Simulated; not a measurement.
**Al₂H (doublet): inputs that go wrong at angle Al2–Al1–H3 = 143.7°**

4 inputs are run for Al₂H (doublet) as typed; the log has to tell whether the result can be used and what must change.

The runs use an electronic-structure code, Gaussian basis; the settings change from run to run.

12 further runs of the same task are left out: 4 for a known fault of the program, 5 that didn't finish, 3 set aside as unsound or not needed.

**1. The geometry**

The geometry derives from a PBE0/def2-TZVP stationary point (not a proven minimum). One angle is set to the value named; bond lengths are kept.

3 atoms, charge 0, spin multiplicity 2.

Atoms are counted from 1 here; the program's logs count them from 0.

Bond lengths: Al1–Al2 2.677 Å, Al1–H3 1.619 Å. Angles: Al2–Al1–H3 143.7°.

**2. Try 1**

The input, in.yaml:

```yaml
crystal:
  periodic: [false, false, false]
  atoms:
    - {symbol: Al, position_ang: [-0.446094, 0.000000, 0.335027]}
    - {symbol: Al, position_ang: [0.387788, 0.000000, -2.208718]}
    - {symbol: H, position_ang: [0.058306, 0.000000, 1.873691]}
basis:
  gaussian: {orbitals: STO-3G}
magnetization: {spin_polarized: false, initial_magnetization: 1}
correlation: {active_space: {ras: {orbitals: [3, 1, 5], electrons: 27, max_holes: 2, max_particles: 2}, fixed_orbitals: true}}
```

On the command line:

```bash
> dft run in.yaml --threads 1 --pin off --events-out ev --progress --plain --max-ram 2393MiB
```

What it wrote:

```text
Functional definition: HF
  name "HF"
  cite "Fock, Z. Phys. 61, 126 (1930) doi:10.1007/BF01340294"
  parent pbe
  exchange = exact_x
  correlation = 0
195 factors; integrals over basis functions are off by at most 1.5e-4 eV
mean field evaluation 1: about -13016.4331 eV, gradient 1.1e1 eV
mean field evaluation 2: about -13016.4412 eV, gradient 1.1e1 eV
mean field evaluation 4: about -13017.5457 eV, gradient 1.4e0 eV
mean field evaluation 8: about -13017.5041 eV, gradient 6.6e-1 eV
mean field evaluation 16: about -13017.6736 eV, gradient 1.5e-6 eV
mean field evaluation 32: about -13017.1518 eV, gradient 3.7e-4 eV
mean field evaluation 64: about -13017.1225 eV, gradient 4.6e0 eV
mean field evaluation 96: about -13017.4962 eV, gradient 4.8e-1 eV
mean field evaluation 128: about -13017.5698 eV, gradient 6.0e-1 eV
mean field evaluation 160: about -13017.4510 eV, gradient 4.0e-1 eV
mean field -13017.67357969 eV, -478.3906803576 hartree, gradient 1.7e-6 eV, S^2 0.750000; 12 other end points of the search recorded, 0 dependent functions left out
reference -13017.67357969 eV, -478.3906803576 hartree; 14, 13 occupied and 5, 6 virtual orbitals, 195 factors
Error: 27 electrons in 9 orbitals form no window around the highest filled level of the reference
```

It took 0.39 s on 1 thread of Arm Neoverse V1, shared host.

**Diagnosis.** The run stopped with an error. The electron count of the restricted space is wrong. Fix: count the correlated electrons again.

**3. Try 2**

The input, in.yaml:

```yaml
crystal:
  periodic: [false, false, false]
  atoms:
    - {symbol: Al, position_ang: [-0.446094, 0.000000, 0.335027]}
    - {symbol: Al, position_ang: [0.387788, 0.000000, -2.208718]}
    - {symbol: H, position_ang: [0.058306, 0.000000, 1.873691]}
basis:
  gaussian: {orbitals: cc-pVDZ, fitting: {mean_field: def2-universal-jkfit}}
magnetization: {spin_polarized: false, initial_magnetization: 1}
correlation: {active_space: {ras: {orbitals: [3, 1, 27], electrons: 8, max_holes: 2, max_particles: 2}, fixed_orbitals: true}}
scf: {lower_state_search: off}
```

The command is unchanged.

What it wrote:

```text
Functional definition: HF
  name "HF"
  cite "Fock, Z. Phys. 61, 126 (1930) doi:10.1007/BF01340294"
  parent pbe
  exchange = exact_x
  correlation = 0
these checks for a lower state are left out or cut short: stability, starts, cluster_reference, orbital_swaps, neighbouring_geometries, increment
274 factors; integrals over basis functions are off by at most 4.1e-1 eV
mean field evaluation 1: about -13178.9333 eV, gradient 7.3e0 eV
mean field evaluation 2: about -13179.4417 eV, gradient 2.8e0 eV
mean field evaluation 4: about -13179.5166 eV, gradient 2.7e-1 eV
mean field evaluation 8: about -13179.5220 eV, gradient 2.2e-6 eV
mean field -13179.52202560 eV, -484.3385010398 hartree, gradient 2.2e-6 eV, S^2 0.750000; 0 other end points of the search recorded, 0 dependent functions left out
reference -13179.52202560 eV, -484.3385010398 hartree; 14, 13 occupied and 27, 28 virtual orbitals, 274 factors
Error: 8 electrons in 31 orbitals form no window around the highest filled level of the reference
```

It took 0.12 s on 1 thread of Arm Neoverse V1, shared host.

**Diagnosis.** The run stopped with an error. The electron count of the restricted space is wrong. Fix: count the correlated electrons again.

**4. Try 3**

The input, in.yaml:

```yaml
crystal:
  periodic: [false, false, false]
  atoms:
    - {symbol: Al, position_ang: [-0.446094, 0.000000, 0.335027]}
    - {symbol: Al, position_ang: [0.387788, 0.000000, -2.208718]}
    - {symbol: H, position_ang: [0.058306, 0.000000, 1.873691]}
basis:
  gaussian: {orbitals: 6-31G, fitting: {mean_field: def2-universal-jkfit}}
magnetization: {spin_polarized: false, initial_magnetization: 1}
hamiltonian: {xc: {name: r2SCAN}, pseudopotentials: {relativity: none}}
correlation: {method: sc_nevpt2, electrons: all}
output: {forces: true}
```

The command is unchanged.

What it wrote:

```text
Error: this correlation method needs an active space: name one as the reference
```

It took 0.03 s on 1 thread of Arm Neoverse V1, shared host.

Diagnosis: The run was refused. This method needs an active space and has none. To mend it, add an active_space block.

**5. Try 4**

The input, in.yaml:

```yaml
crystal:
  periodic: [false, false, false]
  atoms:
    - {symbol: Al, position_ang: [-0.236073, 0.000000, 0.177296]}
    - {symbol: Al, position_ang: [0.205217, 0.000000, -1.168854]}
    - {symbol: H, position_ang: [0.030856, 0.000000, 0.991557]}
basis:
  gaussian: {orbitals: cc-pVDZ}
magnetization: {spin_polarized: true, initial_magnetization: 1}
correlation: {method: ccsd_t, electrons: all}
scf: {lower_state_search: off}
```

The command is unchanged.

What it wrote (excerpt; [...] marks lines left out):

```text
Functional definition: HF
  name "HF"
  cite "Fock, Z. Phys. 61, 126 (1930) doi:10.1007/BF01340294"
  parent pbe
[...]
409 factors; integrals over basis functions are off by at most 5.3e-4 eV
[...]
mean field -13152.76828331 eV, -483.3553191450 hartree, gradient 1.6e-6 eV, S^2 1.159865; 0 other end points of the search recorded, 0 dependent functions left out
reference -13152.76828331 eV, -483.3553191450 hartree; 14, 13 occupied and 27, 28 virtual orbitals, 409 factors
second order -2.96538643 eV of doubles, -0.00000000 eV of singles
cycle   1  -3.48733836 eV  change   -5.2e-1 eV  update   8.2e-2
[...]
cycle  15  -3.93762097 eV  change   -1.6e-5 eV  update   2.6e-5
perturbative correction -0.15010698 eV, -0.0055163299 hartree
Total energy: -13156.85601126 eV, -483.5055403766 hartree
Checks for a lower state left out: stability, starts, cluster_reference, orbital_swaps, neighbouring_geometries, increment
```

It took 2.2 s on 1 thread of Arm Neoverse V1, shared host.

What is wrong: The run converged, which proves nothing about the input. The coordinates are scaled by the bohr-ångström factor. The shortest distance is 0.86 Å, against 1.62 Å in the geometry of step 1. Its energy belongs to another geometry. Cure: restore the coordinates in ångström.

**6. Summary**

```tsv
try	level	ended	cause	time
1	CISD/STO-3G	stopped by an error	the electron count of the restricted space is wrong	0.39 s
2	CISD/cc-pVDZ	stopped by an error	the electron count of the restricted space is wrong	0.12 s
3	'sc_nevpt2'/6-31G	refused	this method needs an active space and has none	0.03 s
4	CCSD(T) on UHF/cc-pVDZ	converged	the coordinates are scaled by the bohr-ångström factor	2.2 s
```

2 stopped by an error, 1 refused, 1 converged. The input that converges on a wrong geometry or spin is the dangerous one: no error points at it, so geometry and ⟨S²⟩ have to be checked.
